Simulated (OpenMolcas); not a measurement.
# A workflow on quartet CH

Wanted: a series of 9 runs (ROHF/6-31G**, CASSCF(5,5)/6-31G**, CASPT2(5,5)/6-31G**, CASPT2[IPEA 0](5,5)/6-31G**, SC-NEVPT2(5,5)/6-31G**, PC-NEVPT2(5,5)/6-31G**, MC-PDFT[tPBE](5,5)/6-31G**, MRCI(5,5)/6-31G**, and more) of quartet CH. 

Program for the calculation: OpenMolcas 26.06.

**What is known from experiment.**

**Q: What was measured, and how?**

A: Both sources treat gas-phase CH. One fits rovibronic lines from laboratory and stellar spectra together [1]. The other records the C²Σ⁺–X²Π bands by pulsed cavity ring-down spectroscopy in a supersonic acetylene/argon slit-jet plasma, and fits them jointly with earlier lines [2]. Uncertainties on the fitted constants are one standard deviation. Values are for ¹²CH unless ¹³CH is named.

**Q: How long is the bond?**

A: In the X²Π ground state the equilibrium length is 1.1198 Å [1]. It is 1.1037 Å in A²Δ and 1.1637 Å in B²Σ⁻ [1]; the last appears to rest on two fitted levels, v = 0 and 1.

For C²Σ⁺ the sources disagree: 1.12777 Å [1] against 1.115798 ± 0.000017 Å [2]. The second is consistent with the equilibrium rotational constant of 14.5634 ± 0.0004 cm⁻¹ [2]. The first is the length that follows from the v = 0 constant, so it appears to be an r₀ value listed as r_e, and the shorter length is the one to compare with a computed minimum.

**Q: What are the rotational constants of the individual levels?**

A: For v = 0 they are 14.19225 ± 0.00006 cm⁻¹ in X²Π, 14.57906 ± 0.00006 cm⁻¹ in A²Δ and 12.6403 ± 0.0002 cm⁻¹ in B²Σ⁻ [1]. Ground-state ¹³CH has 14.1084 ± 0.0001 cm⁻¹ [1].

For C²Σ⁺, v = 0, the two fits give 14.25572 ± 0.00009 cm⁻¹ [1] and 14.25556 ± 0.00004 cm⁻¹ [2], the latter from a larger set of lines. The constant falls to 13.5144 ± 0.0003 cm⁻¹ in v = 1 and 12.6058 ± 0.0004 cm⁻¹ in v = 2 [2].

**Q: What are the vibrational frequencies?**

A: The ground-state fundamental lies at 2732.979 ± 0.001 cm⁻¹, and at 2725.167 ± 0.002 cm⁻¹ in ¹³CH [1]. The harmonic frequency of the ground state is 2860.92 cm⁻¹ [1]. Anharmonicity thus lowers the fundamental by 128 cm⁻¹, and a harmonic calculation is to be set against the higher figure.

The harmonic frequency is 2923.38 cm⁻¹ in A²Δ [1]. In C²Σ⁺ it is 2853.17 cm⁻¹ [1] or 2853.42 ± 0.03 cm⁻¹ [2].

**Q: What are the electronic and dissociation energies?**

A: Measured between potential minima, A²Δ lies 23148.74 cm⁻¹ above the ground state [1]. C²Σ⁺ lies 31809.64 cm⁻¹ [1] or 31809.54 ± 0.01 cm⁻¹ [2] above it. The C–X origin between the v = 0 levels is at 31791.6484 ± 0.0006 cm⁻¹ [2].

The spin-orbit constant for v = 0 is 28.143 ± 0.008 cm⁻¹ in ground-state ¹³CH and −1.102 ± 0.001 cm⁻¹ in A²Δ of ¹²CH [1].

The ground-state well depth D_e is 29374 ± 10 cm⁻¹, quoted from earlier work [1]. The dissociation energy from the lowest level, D₀, is given as 27960 ± 10 cm⁻¹ [1]. The two differ by the zero-point energy and do not appear to be independent determinations.

Sources

[1] "CH in stellar atmospheres: an extensive linelist" (2014, arXiv:1410.4005)
[2] "Cavity Ring-down UV spectroscopy of the C$^2\Sigma^+$-X$^2\Pi$ electronic transition of CH" (2019, arXiv:1905.00251)

The runs below aren't set against these values.

## 1. Starting point

CH: 2 atoms, total charge 0, spin state quartet. As SMILES of the parent species, `[CH]`. The shape is that of a GFN2-xTB optimisation. That shape belongs to the parent species and isn't relaxed for this state.

Bond lengths: C1–H2 1.114 Å.

## 2. The energy at ROHF/6-31G(d,p) (spherical functions) (run 1)

Contents of step1.inp:

```
* CH Hartree-Fock
&GATEWAY
BasLib = $CurrDir
BasisSet
C.6-31Gss....
C1 0.000000 0.000000 0.000000 angstrom
End of Basis
BasisSet
H.6-31Gss....
H2 0.000000 0.000000 1.114340 angstrom
End of Basis
&SEWARD
&SCF
UHF
Spin = 4
PrOrbitals = 1 1
&RASSCF
FileOrb = $Project.UnaOrb
Spin = 4
Nactel = 3 0 0
Inactive = 2
Ras2 = 3
OutOrbitals = Canonical
OrbListing = Nothing
```

The basis set 6-31G** is read from a file made from the Basis Set Exchange's data (not shown).

On the command line:

```console
export MOLCAS_MEM=1860
pymolcas step1.inp > step1.log
```

Output:

```text
--- Start Module: gateway ---
[...]
--- Stop Module: gateway /rc=_RC_ALL_IS_WELL_ ---
[...]
      Basis functions           19
[...]
--- Start Module: scf ---
[...]
       Convergence after  13 Iterations
[...]
::    Total SCF energy                                -38.2770846420
[...]
      Total spin, S                                     1.5009772105
[...]
--- Stop Module: scf /rc=_RC_ALL_IS_WELL_ ---
--- Start Module: rasscf ---
[...]
      Number of active orbitals                  3
[...]
      Spin quantum number                      1.5
[...]
      Active orbitals                            3
[...]
      Number of CSFs                             1
[...]
      Number of root(s) required                 1
[...]
      Convergence after  6 iterations
[...]
      printout of CI-coefficients larger than  0.05 for root  1
      energy=     -38.275389
      conf/sym  111     Coeff  Weight
             1  uuu   1.00000 1.00000
      Natural orbitals and occupation numbers for root  1
      sym 1:   1.000000   1.000000   1.000000
      ************************************************************************************************************************
      *                                                    Final results                                                     *
[...]
::    RASSCF root number  1 Total energy:    -38.27538854
[...]
      Total electronic charge=    7.000000
      Total            charge=   -0.000000
[...]
      Dipole Moment (debye):
      Origin of the operator (angstrom)=    0.0000    0.0000    0.0863
                   X=  3.8173E-16               Y=  3.3180E-16               Z=  5.5694E-01           Total=  5.5694E-01
      Quadrupole Moment (debye*angstrom):
[...]
--- Stop Module: rasscf /rc=_RC_ALL_IS_WELL_ ---
[...]
```

It took 1.5 s on 1 thread of Intel Xeon 6975P-C (Granite Rapids), shared host; peak memory 0.37 GiB.

## 3. The energy at CASSCF(5,5)/6-31G(d,p) (spherical functions) (run 2)

Contents of step2.inp:

```
* CH CASSCF

&GATEWAY
  BASLIB=$CurrDir
  BASISSET
  C.6-31Gss....
  C1 0.000000 0.000000 0.000000 angstrom
  End of Basis
  BASISSET
  H.6-31Gss....
  H2 0.000000 0.000000 1.114340 angstrom
  End of Basis

&SEWARD

&RASSCF
  FILEORB=$CurrDir/step1.RasOrb
  SPIN=4
  NACTEL=5 0 0
  INACTIVE=1
  RAS2=5
  ORBLISTING=Nothing
```

The basis set 6-31G** is read from a file made from the Basis Set Exchange's data (not shown).

On the command line:

```console
export MOLCAS_MEM=1860
pymolcas step2.inp > step2.log
```

Output:

```text
--- Start Module: gateway ---
[...]
--- Stop Module: gateway /rc=_RC_ALL_IS_WELL_ ---
--- Start Module: seward ---
[...]
      Basis functions           19
--- Stop Module: seward /rc=_RC_ALL_IS_WELL_ ---
--- Start Module: rasscf ---
[...]
      Number of active orbitals                  5
[...]
      Spin quantum number                      1.5
[...]
      Active orbitals                            5
[...]
      Number of CSFs                            24
[...]
      Number of root(s) required                 1
[...]
      Convergence after 11 iterations
[...]
      printout of CI-coefficients larger than  0.05 for root  1
      energy=     -38.294303
      conf/sym  11111     Coeff  Weight
             1  2uuu0  -0.99284 0.98572
            12  uuduu  -0.05991 0.00359
            24  0uuu2  -0.07376 0.00544
      Natural orbitals and occupation numbers for root  1
      sym 1:   1.978866   1.000226   1.000000   1.000000   0.020909
      ************************************************************************************************************************
      *                                                    Final results                                                     *
[...]
::    RASSCF root number  1 Total energy:    -38.29430259
[...]
      Total electronic charge=    7.000000
      Total            charge=   -0.000000
[...]
      Dipole Moment (debye):
      Origin of the operator (angstrom)=    0.0000    0.0000    0.0863
                   X= -2.8451E-15               Y=  5.3630E-16               Z=  5.4208E-01           Total=  5.4208E-01
      Quadrupole Moment (debye*angstrom):
[...]
--- Stop Module: rasscf /rc=_RC_ALL_IS_WELL_ ---
[...]
```

Wall time 1.1 s (1 thread of Intel Xeon 6975P-C (Granite Rapids), shared host); peak memory 0.37 GiB.

Run 3 isn't shown in full; the table further down has it.

## 4. A single-point energy at CASPT2[IPEA 0](5,5)/6-31G(d,p) (spherical functions) (run 4)

Contents of step4.input:

```
&GATEWAY
 BasLib = $CurrDir
 BasisSet
 C.6-31Gss....
 C1 0.000000 0.000000 0.000000 angstrom
 End of Basis
 BasisSet
 H.6-31Gss....
 H2 0.000000 0.000000 1.114340 angstrom
 End of Basis

&SEWARD

&RASSCF
 FileOrb = $CurrDir/step2.RasOrb
 Spin = 4
 Nactel = 5 0 0
 Inactive = 1
 Ras2 = 5
 OrbListing = Nothing

&CASPT2
 IPEA = 0
 Imaginary = 0.1
 Frozen = 1
```

The basis set 6-31G** is read from a file made from the Basis Set Exchange's data (not shown).

On the command line:

```console
export MOLCAS_MEM=1860
pymolcas step4.input > step4.log
```

Output:

```text
--- Start Module: gateway ---
[...]
--- Stop Module: gateway /rc=_RC_ALL_IS_WELL_ ---
[...]
      Basis functions           19
[...]
--- Start Module: rasscf ---
[...]
      Number of active orbitals                  5
[...]
      Spin quantum number                      1.5
[...]
      Active orbitals                            5
[...]
      Number of CSFs                            24
[...]
      Number of root(s) required                 1
[...]
      Convergence after  4 iterations
[...]
      printout of CI-coefficients larger than  0.05 for root  1
      energy=     -38.294303
      conf/sym  11111     Coeff  Weight
             1  2uuu0  -0.99284 0.98572
            12  uuduu  -0.05991 0.00359
            24  0uuu2  -0.07376 0.00544
      Natural orbitals and occupation numbers for root  1
      sym 1:   1.978866   1.000226   1.000000   1.000000   0.020909
      ************************************************************************************************************************
      *                                                    Final results                                                     *
[...]
::    RASSCF root number  1 Total energy:    -38.29430259
[...]
      Total electronic charge=    7.000000
      Total            charge=   -0.000000
[...]
      Dipole Moment (debye):
      Origin of the operator (angstrom)=    0.0000    0.0000    0.0863
                   X= -1.4465E-16               Y=  1.3074E-15               Z=  5.4208E-01           Total=  5.4208E-01
      Quadrupole Moment (debye*angstrom):
[...]
--- Stop Module: rasscf /rc=_RC_ALL_IS_WELL_ ---
--- Start Module: caspt2 ---
[...]
 ###    WARNING: User changed nr of frozen orbitals.                         ###
 ###############################################################################
[...]
      E2 (Variational):          -0.0535608786
      Total energy:             -38.3478634707
[...]
      Reference weight:           0.98065
[...]
::    CASPT2 Root  1     Total energy:    -38.34786347
[...]
--- Stop Module: caspt2 /rc=_RC_ALL_IS_WELL_ ---
[...]
```

Wall time 1.2 s (1 thread of Intel Xeon 6975P-C (Granite Rapids), shared host); peak memory 0.37 GiB.

Runs 5 to 8 aren't shown in full; the table further down has their settings and results.

## 5. A single-point energy at MRACPF(5,5)/6-31G(d,p) (spherical functions) (run 9)

Contents of step9.inp:

```
&GATEWAY
  BASLIB=$CurrDir
  BASISSET
  C.6-31Gss....
  C1 0.000000 0.000000 0.000000 angstrom
  End of Basis
  BASISSET
  H.6-31Gss....
  H2 0.000000 0.000000 1.114340 angstrom
  End of Basis

&SEWARD

&RASSCF
  FILEORB=$CurrDir/step2.RasOrb
  SPIN=4
  NACTEL=5 0 0
  INACTIVE=1
  RAS2=5
  ORBLISTING=Nothing

&MOTRA
  LUMORB
  FROZEN=1

&GUGA
  ELECTRONS=5
  SPIN=4
  INACTIVE=0
  ACTIVE=5
  CIALL=1

&MRCI
  ACPF
```

The basis set 6-31G** is read from a file made from the Basis Set Exchange's data (not shown).

On the command line:

```console
export MOLCAS_MEM=1860
pymolcas step9.inp > step9.log
```

Output:

```text
--- Start Module: gateway ---
[...]
--- Stop Module: gateway /rc=_RC_ALL_IS_WELL_ ---
[...]
      Basis functions           19
[...]
      Number of active orbitals                  5
[...]
      Spin quantum number                      1.5
[...]
      Active orbitals                            5
[...]
      Number of CSFs                            24
[...]
      Number of root(s) required                 1
[...]
      Convergence after  4 iterations
[...]
      printout of CI-coefficients larger than  0.05 for root  1
      energy=     -38.294303
      conf/sym  11111     Coeff  Weight
             1  2uuu0  -0.99284 0.98572
            12  uuduu  -0.05991 0.00359
            24  0uuu2  -0.07376 0.00544
      Natural orbitals and occupation numbers for root  1
      sym 1:   1.978866   1.000226   1.000000   1.000000   0.020909
      ************************************************************************************************************************
      *                                                    Final results                                                     *
[...]
::    RASSCF root number  1 Total energy:    -38.29430259
[...]
      Dipole Moment (debye):
      Origin of the operator (angstrom)=    0.0000    0.0000    0.0863
                   X= -1.4465E-16               Y=  1.3074E-15               Z=  5.4208E-01           Total=  5.4208E-01
      Quadrupole Moment (debye*angstrom):
[...]
      *** WARNING: Default frozen orbitals is overwritten by user input.
      *** Default values:   1
[...]
--- Start Module: guga ---
[...]
--- Stop Module: guga /rc=_RC_ALL_IS_WELL_ ---
--- Start Module: mrci ---
[...]
       USE THE DEFAULT ACPF G-VALUE GFAC=  0.40000000000000002
[...]
    MR ACPF CALCULATION.
[...]
            REFERENCE CI ENERGY:   -38.29430259
[...]
        ACPF CORRELATION ENERGY:    -0.05905163
                    ACPF ENERGY:   -38.35335422
[...]
      Total electronic charge=    7.000000
      Total            charge=    0.000000
[...]
  ACPF State   1     Total energy:    -38.35335422
[...]
--- Stop Module: mrci /rc=_RC_ALL_IS_WELL_ ---
[...]
```

Run time: 1.2 s. Hardware: 1 thread of Intel Xeon 6975P-C (Granite Rapids), shared host; peak memory 0.37 GiB.

## 6. The series

| run | level | active rule | inactive | energy (Eh) | dipole moment (D) of the reference | wall time |
| --- | --- | --- | --- | --- | --- | --- |
| 1 | ROHF/6-31G** (spherical functions) | – | – | -38.275389 | 0.56 | 1.5 s |
| 2 | CASSCF(5,5)/6-31G** (spherical functions) | full valence | 1 | -38.294303 | 0.54 | 1.1 s |
| 3 | CASPT2(5,5)/6-31G** (spherical functions) | full valence | 1 | -38.344260 | 0.54 | 1.3 s |
| 4 | CASPT2[IPEA 0](5,5)/6-31G** (spherical functions) | full valence | 1 | -38.347863 | 0.54 | 1.2 s |
| 5 | SC-NEVPT2(5,5)/6-31G** (spherical functions) | full valence | 1 | -38.339341 | 0.54 | 1.2 s |
| 6 | PC-NEVPT2(5,5)/6-31G** (spherical functions) | full valence | 1 | -38.339698 | 0.54 | 1.2 s |
| 7 | MC-PDFT[tPBE](5,5)/6-31G** (spherical functions) | full valence | 1 | -38.384456 | 0.54 | 1.4 s |
| 8 | MRCI(5,5)/6-31G** (spherical functions) | full valence | 1 | -38.352537 | 0.54 | 1.2 s |
| 9 | MRACPF(5,5)/6-31G** (spherical functions) | full valence | 1 | -38.353354 | 0.54 | 1.2 s |

## 7. Outcome

```
                                                  quantity         value
                  run 9, MRACPF(5,5)/6-31G**: total energy  -38.35335 Eh
run 9, MRACPF(5,5)/6-31G**: dipole moment (CASSCF density)        0.54 D
```

Below the ROHF energy at the same shape and in the same basis (6-31G**): CASSCF(5,5) -18.9 mEh; CASPT2(5,5) -68.9 mEh; CASPT2[IPEA 0](5,5) -72.5 mEh; SC-NEVPT2(5,5) -64.0 mEh; PC-NEVPT2(5,5) -64.3 mEh; MRCI(5,5) -77.1 mEh. Active-space methods hold only the correlation inside their space unless a perturbation or CI step follows. All runs together took 11 s, the longest 1.5 s.
